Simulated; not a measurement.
# AlMe2(NH2) (C2H8AlN): structure and electronic state

Aim: characterise AlMe2(NH2) (C2H8AlN) as a singlet: its structure, frontier levels and distribution of charge.

Computed with an electronic-structure code, Gaussian basis. Level: RKS PBE0-D4/def2-TZVP.

The runs, in order: a search for the lowest solution at PBE0-D4/def2-SVP; a single point at PBE0-D4/def2-TZVP.

2 further runs of the same task are left out: 2 set aside as unsound or not needed.

**1. The geometry**

The singlet was relaxed beforehand with PBE0-D4/def2-SVP.

12 atoms, charge 0, spin multiplicity 1.

Atoms are counted from 1 here; the program's logs count them from 0.

Bond lengths: Al1–C2 1.959 Å, Al1–C3 1.959 Å, Al1–N4 1.779 Å, C2–H5 1.102 Å, C2–H6 1.104 Å, C2–H7 1.104 Å, C3–H8 1.102 Å, C3–H9 1.104 Å, C3–H10 1.104 Å, N4–H11 1.014 Å, N4–H12 1.014 Å. Angles: C2–Al1–C3 122.7°, C2–Al1–N4 118.6°, C3–Al1–N4 118.7°, Al1–C2–H5 113.2°, Al1–C2–H6 111.1°, Al1–C2–H7 111.1°, H5–C2–H6 107.5°, H5–C2–H7 107.5°, H6–C2–H7 106.2°, Al1–C3–H8 113.2°, Al1–C3–H9 111.1°, Al1–C3–H10 111.1°, H8–C3–H9 107.4°, H8–C3–H10 107.5°, H9–C3–H10 106.2°, Al1–N4–H11 125.2°, Al1–N4–H12 125.3°, H11–N4–H12 109.5°.

As a file:

```xyz
12
C2H8AlN
Al   -0.0954   -0.1634    0.0013
C     1.8624   -0.2167   -0.0142
C    -1.1074    1.5135    0.0088
N    -0.9905   -1.7009    0.0074
H     2.2680   -1.2412   -0.0263
H     2.2804    0.2949    0.8701
H     2.2676    0.3105   -0.8954
H    -2.1988    1.3614    0.0269
H    -0.8729    2.1225   -0.8817
H    -0.8441    2.1329    0.8836
H    -0.5688   -2.6227    0.0054
H    -2.0005   -1.7908    0.0141
```

Bonds by kind at the end (by distance):

| bond | count | shortest (Å) | longest (Å) |
| --- | --- | --- | --- |
| Al–C | 2 | 1.959 | 1.959 |
| Al–N | 1 | 1.779 | 1.779 |
| C–H | 6 | 1.102 | 1.104 |
| H–N | 2 | 1.014 | 1.014 |

**2. Searching for the lowest solution, PBE0-D4/def2-SVP**

start.molden holds the orbitals of an earlier run on this state, given as this run's starting guess.

The input, in.yaml:

```yaml
crystal:
  periodic: [false, false, false]
  atoms:
    - {symbol: Al, position_ang: [-0.095418, -0.163409, 0.001344]}
    - {symbol: C, position_ang: [1.862399, -0.216747, -0.014245]}
    - {symbol: C, position_ang: [-1.107412, 1.513514, 0.008766]}
    - {symbol: N, position_ang: [-0.990544, -1.700887, 0.007407]}
    - {symbol: H, position_ang: [2.268042, -1.241163, -0.026325]}
    - {symbol: H, position_ang: [2.280427, 0.294918, 0.870131]}
    - {symbol: H, position_ang: [2.267585, 0.310515, -0.895420]}
    - {symbol: H, position_ang: [-2.198753, 1.361367, 0.026949]}
    - {symbol: H, position_ang: [-0.872918, 2.122485, -0.881685]}
    - {symbol: H, position_ang: [-0.844099, 2.132910, 0.883627]}
    - {symbol: H, position_ang: [-0.568817, -2.622687, 0.005351]}
    - {symbol: H, position_ang: [-2.000491, -1.790825, 0.014090]}
basis:
  gaussian: {orbitals: def2-SVP, initial_orbitals: start.molden}
hamiltonian: {xc: pbe0, dispersion: d4}
output: {orbitals: {seedname: orbitals}}
```

The run is started by

```bash
> dft run in.yaml --threads 2 --pin off --events-out ev --progress --plain --max-ram 4352MiB
```

What it wrote:

```text
Functional definition: PBE0
  name "PBE0"
  cite "Adamo & Barone, J. Chem. Phys. 110, 6158 (1999) doi:10.1063/1.478522"
  cite "Perdew, Burke & Ernzerhof, Phys. Rev. Lett. 77, 3865 (1996) doi:10.1103/PhysRevLett.77.3865"
  parent pbe
  parameter a = 0.25
  parameter kappa = 0.804
  parameter beta = 0.06672455060314922
  exchange = (1 - a)*pbe_x(kappa = kappa, mu = beta*pi^2/3) + a*exact_x
  correlation = pbe_c(beta = beta)
1178 factors; their error is unknown
mean field evaluation 1: about -10280.4370 eV, gradient 2.0e-1 eV
mean field evaluation 2: about -10280.5337 eV, gradient 3.2e-4 eV
mean field evaluation 4: about -10280.5337 eV, gradient 2.2e-5 eV
mean field evaluation 8: about -10280.3982 eV, gradient 4.0e0 eV
mean field evaluation 16: about -10280.5337 eV, gradient 1.8e-3 eV
mean field -10280.53366112 eV, -377.8026436500 hartree, gradient 2.2e-5 eV, S^2 0.000000; 1 other end points of the search recorded, 0 dependent functions left out
reference -10280.53369161 eV, -377.8026447707 hartree; 20, 20 occupied and 80, 80 virtual orbitals, 1178 factors
Total energy: -10280.69250285 eV, -377.8084809760 hartree
```

Wall time 1.9 s (2 threads of Intel Xeon 6975P-C, shared host).

HOMO -7.00 eV, LUMO 0.56 eV.

**3. Single point, PBE0-D4/def2-TZVP**

Changes to in.yaml since step 2:

```diff
@@ -16,4 +16,5 @@
 basis:
-  gaussian: {orbitals: def2-SVP, initial_orbitals: start.molden}
+  gaussian: {orbitals: def2-TZVP, initial_orbitals: start.molden}
 hamiltonian: {xc: pbe0, dispersion: d4}
+scf: {omitted_lower_state_checks: [starts]}
 output: {orbitals: {seedname: orbitals}}
```

The command is unchanged.

What it wrote:

```text
Functional definition: PBE0
  name "PBE0"
  cite "Adamo & Barone, J. Chem. Phys. 110, 6158 (1999) doi:10.1063/1.478522"
  cite "Perdew, Burke & Ernzerhof, Phys. Rev. Lett. 77, 3865 (1996) doi:10.1103/PhysRevLett.77.3865"
  parent pbe
  parameter a = 0.25
  parameter kappa = 0.804
  parameter beta = 0.06672455060314922
  exchange = (1 - a)*pbe_x(kappa = kappa, mu = beta*pi^2/3) + a*exact_x
  correlation = pbe_c(beta = beta)
these checks for a lower state are left out or cut short: starts
1146 factors; their error is unknown
mean field evaluation 1: about -10284.6857 eV, gradient 1.0e2 eV
mean field evaluation 2: about -10287.0242 eV, gradient 2.6e0 eV
mean field evaluation 4: about -10287.0592 eV, gradient 3.3e-1 eV
mean field evaluation 8: about -10287.0593 eV, gradient 1.6e-5 eV
mean field -10287.05932475 eV, -378.0424573654 hartree, gradient 1.6e-5 eV, S^2 0.000000; 0 other end points of the search recorded, 0 dependent functions left out
reference -10287.05935985 eV, -378.0424586553 hartree; 20, 20 occupied and 158, 158 virtual orbitals, 1146 factors
Total energy: -10287.21817109 eV, -378.0482948606 hartree
Checks for a lower state left out: starts
```

Run time: 2.4 s. Hardware: 2 threads of Intel Xeon 6975P-C, shared host.

HOMO -7.18 eV, LUMO 0.33 eV.

Mulliken charges, from this run's orbitals:

| atom | value (e) |
| --- | --- |
| Al1 | 0.62 |
| C2 | -0.62 |
| C3 | -0.62 |
| N4 | -0.66 |
| H5 | 0.14 |
| H6 | 0.14 |
| H7 | 0.14 |
| H8 | 0.14 |
| H9 | 0.14 |
| H10 | 0.14 |
| H11 | 0.23 |
| H12 | 0.23 |

Largest Mayer bond orders: Al1–N4 1.18; Al1–C2 0.97; Al1–C3 0.97; C2–H5 0.95; C3–H8 0.95; C2–H6 0.94; C2–H7 0.94; C3–H9 0.94; C3–H10 0.94; N4–H11 0.92.

**4. Results**

| quantity | value |
| --- | --- |
| point group | C2v |
| commonest bond, hydrogen aside | Al–C, 2 of mean length 1.959 Å |
| HOMO, LUMO at PBE0-D4/def2-TZVP | -7.18, 0.33 eV |

**Reading.** No usable vibrations, so a minimum isn't proven.
